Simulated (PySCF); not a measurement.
# C2H3N (isocyanomethane): B3LYP/def2-SVPD

What is the vertical ionisation energy of C2H3N (isocyanomethane) at B3LYP/def2-SVPD? The job is set up through a Python script.

The calculation is run with PySCF 2.14.0.

2 further runs of the same task are left out: 1 that didn't finish, 1 set aside as unsound or not needed.

**The experiment to reproduce.**

NIST CCCBDB quotes, for the gas: dipole moment 3.85 D.

The results are compared with them further down.

### Step 1. The system as given

C2H3N has 6 atoms, charge 0, and is taken as a singlet. SMILES: `[C-]#[N+]C`. The shape is that of a PBE0-D4/def2-TZVP optimisation.

Bond lengths: C1–N2 1.164 Å, N2–C3 1.409 Å, C3–H4 1.091 Å, C3–H5 1.091 Å, C3–H6 1.091 Å. Angles: C1–N2–C3 180.0°, N2–C3–H4 109.9°, N2–C3–H5 109.9°, N2–C3–H6 109.9°, H4–C3–H5 109.1°, H4–C3–H6 109.1°, H5–C3–H6 109.1°.

### Step 2. A single-point energy at B3LYP/def2-SVPD

run.py reads:

```python
from pyscf import gto, dft

mol = gto.M(
    atom='''
C    0.799440  -1.723200   0.884040
N    0.355210  -0.765800   0.392860
C   -0.182520   0.393390  -0.201820
H   -1.130780   0.156250  -0.686030
H    0.510850   0.783150  -0.948300
H   -0.352210   1.156210   0.559240
''',
    basis='def2-svpd',
    max_memory=1860,
    charge=0,
    verbose=3,
)

calc0 = dft.RKS(mol)
calc0.xc = 'b3lyp'
calc0.conv_tol = 1e-10
calc0.grids.level = 5
calc0.kernel()
if not calc0.converged:
    calc0 = calc0.newton().run(calc0.mo_coeff, calc0.mo_occ)

e_final = calc0.e_tot
print('E = %.10f Eh' % e_final)
```

On the command line:

```
OMP_NUM_THREADS=1 python run.py
```

Standard output:

```text
converged SCF energy = -132.627021099929
E = -132.6270210999 Eh
```

It took 9 s on 1 thread of Arm Neoverse V2, shared host; peak memory 0.4 GiB.

### Step 3. The doublet cation, same level

input.py reads:

```python
from pyscf import gto, dft

system = gto.M(
    atom='''
C      1.510723    -3.256376     1.670593
N      0.671250    -1.447152     0.742398
C     -0.344913     0.743399    -0.381385
H     -2.136865     0.295270    -1.296409
H      0.965367     1.479939    -1.792027
H     -0.665580     2.184920     1.056810
''',
    max_memory=1860,
    spin=1,
    verbose=4,
    unit='bohr',
    basis='def2-svpd',
    charge=1,
)

mf = dft.UKS(system, xc='b3lyp')
mf.conv_tol = 1e-10
mf.grids.level = 5
mf.kernel()
if not mf.converged:
    mf = mf.newton().run(mf.mo_coeff, mf.mo_occ)

e_tot = mf.e_tot
print('Final energy', e_tot)
```

On the command line:

```
OMP_NUM_THREADS=1 python input.py
```

Standard output:

```text
PySCF version 2.14.0

[INPUT] num. atoms = 6
[INPUT] num. electrons = 21
[INPUT] charge = 1
[INPUT] spin (= nelec alpha-beta = 2S) = 1
[INPUT] symmetry False subgroup None
[INPUT] Mole.unit = bohr
[INPUT] Symbol           X                Y                Z      unit          X                Y                Z       unit  Magmom
[INPUT]  1 C      0.799440183613  -1.723199969387   0.884039744322 AA    1.510723000000  -3.256376000000   1.670593000000 Bohr   0.0
[INPUT]  2 N      0.355210202830  -0.765799859137   0.392860103033 AA    0.671250000000  -1.447152000000   0.742398000000 Bohr   0.0
[INPUT]  3 C     -0.182520099350   0.393389809421  -0.201820250587 AA   -0.344913000000   0.743399000000  -0.381385000000 Bohr   0.0
[INPUT]  4 H     -1.130780260813   0.156250155068  -0.686030098832 AA   -2.136865000000   0.295270000000  -1.296409000000 Bohr   0.0
[INPUT]  5 H      0.510850216574   0.783149992352  -0.948299849753 AA    0.965367000000   1.479939000000  -1.792027000000 Bohr   0.0
[INPUT]  6 H     -0.352209768044   1.156209871683   0.559239768272 AA   -0.665580000000   2.184920000000   1.056810000000 Bohr   0.0

nuclear repulsion = 60.3515984300003
number of shells = 36
number of NR pGTOs = 120
number of NR cGTOs = 84
basis = def2-svpd
ecp = {}

[... 37 lines left out ...]
WARN: beta  nocc = 10  HOMO -0.621872329591632 >= LUMO -0.621868385917785
[... 1 line left out ...]
WARN: HOMO -0.621872329591632 >= LUMO -0.621868385917785
[... 50 lines left out ...]
converged SCF energy = -132.211265733294  <S^2> = 0.78067812  2S+1 = 2.0304464
Final energy -132.21126573329445
```

Wall time 20 s (1 thread of Arm Neoverse V2, shared host); peak memory 0.42 GiB.

### Step 4. Summary of results

Level: B3LYP/def2-SVPD.

| quantity | value |
| --- | --- |
| singlet C2H3N: total energy | -132.62702 Eh |
| singlet C2H3N: dipole moment | 3.90 D |
| singlet C2H3N: HOMO energy | -8.34 eV |
| singlet C2H3N: LUMO energy | 0.16 eV |
| singlet C2H3N: HOMO–LUMO gap | 8.50 eV |
| doublet cation: total energy | -132.21127 Eh |
| doublet cation: HOMO energy (highest over α and β) | -16.92 eV |
| doublet cation: LUMO energy (lowest over α and β) | -13.97 eV |
| doublet cation: ⟨S²⟩ | 0.781 |
| vertical ionisation energy (to the doublet cation) | 11.313 eV |

What this shows: Removing an electron at fixed nuclei costs 11.31 eV (261 kcal/mol). −ε(HOMO) before ionisation, 8.34 eV, is 2.97 eV below this ionisation energy. Mulliken charges (singlet C2H3N) run from -0.57 on C1 to +0.87 on C3; in a basis this large or diffuse they mean little. At B3LYP/def2-SVPD: The measured dipole moment is 3.85 D (NIST CCCBDB); the computed value is 0.05 D (1.2 %) too high. Mulliken charges (doublet cation) run from -0.05 on H4 to +0.89 on C3; in a basis this large or diffuse they mean little.
